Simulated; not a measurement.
**SiH4 (singlet): trial inputs and their diagnosis at scale of all distances = 2.012**

3 inputs are run for SiH4 (singlet) as typed; the log has to tell whether the result can be used and what must change.

Method: the settings change from run to run; program: unnamed code, Gaussian basis.

13 further runs of the same task are left out: 2 for a known fault of the program, 8 that didn't finish, 3 set aside as unsound or not needed.

## Step 1: What is computed

The geometry derives from a PBE0/def2-TZVP stationary point (not a proven minimum). All distances are scaled together.

5 atoms, charge 0, spin multiplicity 1.

Atoms are counted from 1 here; the program's logs count them from 0.

No contacts short enough for the rule that draws bonds.

## Step 2: Attempt 1

The input, in.yaml:

```yaml
crystal:
  periodic: [false, false, false]
  atoms:
    - {symbol: Si, position_ang: [0.000000, 0.000000, 0.000000]}
    - {symbol: H, position_ang: [1.721970, 1.727795, 1.723943]}
    - {symbol: H, position_ang: [-1.729416, -1.719101, 1.725180]}
    - {symbol: H, position_ang: [-1.719717, 1.721336, -1.732632]}
    - {symbol: H, position_ang: [1.727164, -1.730029, -1.716491]}
basis:
  gaussian: {orbitals: aug-cc-pVDZ}
correlation: {active_space: {ras: {orbitals: [4, 0, 54], electrons: 28, max_holes: 2, max_particles: 2}, fixed_orbitals: true}}
```

Run with:

```bash
> dft run in.yaml --threads 1 --pin off --events-out ev --progress --plain --max-ram 2393MiB
```

The log of the run:

```text
Functional definition: HF
  name "HF"
  cite "Fock, Z. Phys. 61, 126 (1930) doi:10.1007/BF01340294"
  parent pbe
  exchange = exact_x
  correlation = 0
612 factors; integrals over basis functions are off by at most 3.8e-4 eV
mean field evaluation 1: about -7906.2602 eV, gradient 1.2e1 eV
mean field evaluation 2: about -7906.2602 eV, gradient 1.2e1 eV
mean field evaluation 4: about -7907.5669 eV, gradient 1.1e0 eV
mean field evaluation 8: about -7907.5826 eV, gradient 1.1e-3 eV
mean field -7907.58259308 eV, -290.5983003436 hartree, gradient 9.3e-7 eV, S^2 0.000000; 0 other end points of the search recorded, 0 dependent functions left out
reference -7907.58259308 eV, -290.5983003436 hartree; 9, 9 occupied and 54, 54 virtual orbitals, 612 factors
Error: 28 electrons in 58 orbitals form no window around the highest filled level of the reference
```

Wall time 0.24 s (1 thread of Intel Xeon 6975P-C, shared host).

Diagnosis: The run stopped with an error. The electron count of the restricted space is wrong. To mend it, count the correlated electrons again.

## Step 3: Attempt 2

The input, in.yaml:

```yaml
crystal:
  periodic: [false, false, false]
  atoms:
    - {symbol: Si, position_ang: [0.000000, 0.000000, 0.000000]}
    - {symbol: H, position_ang: [1.721970, 1.727795, 1.723943]}
    - {symbol: H, position_ang: [-1.729416, -1.719101, 1.725180]}
    - {symbol: H, position_ang: [-1.719717, 1.721336, -1.732632]}
    - {symbol: H, position_ang: [1.727164, -1.730029, -1.716491]}
basis:
  gaussian: {orbitals: 6-31G}
magnetization: {spin_polarized: false}
hamiltonian: {pseudopotentials: {relativity: none}}
correlation: {method: sc_nevpt2, electrons: outside_noble_gas}
scf: {lower_state_search: full}
```

Same command.

The log of the run:

```text
Error: this correlation method needs an active space: name one as the reference
```

Run time: 0.03 s. Hardware: 1 thread of Intel Xeon 6975P-C, shared host.

Diagnosis: The run was refused. This method needs an active space and has none. To mend it, add an active_space block.

## Step 4: Attempt 3

The input, in.yaml:

```yaml
crystal:
  periodic: [false, false, false]
  atoms:
    - {symbol: Si, position_ang: [0.000000, 0.000000, 0.000000]}
    - {symbol: H, position_ang: [1.721970, 1.727795, 1.723943]}
    - {symbol: H, position_ang: [-1.729416, -1.719101, 1.725180]}
    - {symbol: H, position_ang: [-1.719717, 1.721336, -1.732632]}
    - {symbol: H, position_ang: [1.727164, -1.730029, -1.716491]}
basis:
  gaussian: {orbitals: 6-31G}
correlation: {method: sc_nevpt2, electrons: outside_noble_gas, active_space: {window: {electrons: 2, orbitals: 2}, states: [{multiplicity: 1, irrep: T2g, weights: [1]}]}}
scf: {lower_state_search: off}
```

The command is unchanged.

The log of the run:

```text
Functional definition: HF
  name "HF"
  cite "Fock, Z. Phys. 61, 126 (1930) doi:10.1007/BF01340294"
  parent pbe
  exchange = exact_x
  correlation = 0
these checks for a lower state are left out or cut short: stability, starts, cluster_reference, orbital_swaps, neighbouring_geometries, increment
the irreps are read with x along [0.707, -0.708, 0.003], y along [-0.708, -0.707, 0.000] and z along [0.002, -0.003, -1.000] of the geometry given
445 factors; integrals over basis functions are off by at most 3.7e-8 eV
mean field evaluation 1: about -7904.9173 eV, gradient 1.1e1 eV
mean field evaluation 2: about -7904.9160 eV, gradient 1.1e1 eV
mean field evaluation 4: about -7906.2215 eV, gradient 1.1e0 eV
mean field evaluation 8: about -7906.2396 eV, gradient 3.0e-5 eV
mean field -7906.23956578 eV, -290.5489450007 hartree, gradient 9.8e-7 eV, S^2 0.000000; 0 other end points of the search recorded, 0 dependent functions left out
reference -7906.23956578 eV, -290.5489450007 hartree; 9, 9 occupied and 12, 12 virtual orbitals, 445 factors
Error: the irrep T2g is not accepted for these orbitals, which take A1, B1, B2, A2, or 1 to 4
```

It took 0.12 s on 1 thread of Intel Xeon 6975P-C, shared host.

**Diagnosis.** The run stopped with an error. The symmetry label isn't in the molecule's group. Fix: name an irrep that the log lists.

## Step 5: How the runs ended

```
attempt              level                ended                                                cause    time
      1   CISD/aug-cc-pVDZ  stopped by an error  the electron count of the restricted space is wrong  0.24 s
      2  'sc_nevpt2'/6-31G              refused       this method needs an active space and has none  0.03 s
      3  NEVPT2(2,2)/6-31G  stopped by an error     the symmetry label isn't in the molecule's group  0.12 s
```

2 stopped by an error, 1 refused.
